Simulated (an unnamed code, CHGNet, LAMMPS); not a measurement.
Equilibrium volume per atom of hcp Tl: levels of theory against measurement

Reference value: 27.99 Å³/atom (measured, copied from a table, unchecked, extrapolated to 0 K and zero-point effects removed; as tabulated in Lejaeghere et al. (2013), arXiv:1204.2733).

| level (code) | value (Å³/atom) | error (%) |
|---|---|---|
| Lennard-Jones uff-vdw (LAMMPS) | 53.45 | +91 |
| CHGNet 0.3.0 | 31.55 | +12.7 |
| PBE (unnamed code) | 31.43 | +12.3 |
| rVV10 (unnamed code) | 31.32 | +11.9 |
| r²SCAN+SOC (unnamed code) | 29.66 | +6.0 |

Leaving aside Lennard-Jones uff-vdw (doubt noted below): Closest of the ranked levels: r²SCAN+SOC (+6.0 %). Farthest off among them: CHGNet 0.3.0 (+12.7 %). All 4 levels lie above the reference.

Density-functional levels without +SOC have no spin–orbit coupling. Lennard-Jones uff-vdw: the cell moved over 20 % in volume from its start. Lennard-Jones uff-vdw: this is a force field's van der Waals term alone, without bonds or charges. PBE: the cell stayed hcp, and its large volume is this level's own miss. Cutoffs and k meshes differ between the levels. The unnamed code's density-functional and Hartree–Fock values are scalar-relativistic unless marked +SOC, with PAW data made under PBE.

Machine-learned potentials (CHGNet 0.3.0) are trained on DFT data: a solid inside that data is no test of them.

Differences are worked out from the printed values.

The unnamed code is an electronic-structure program.
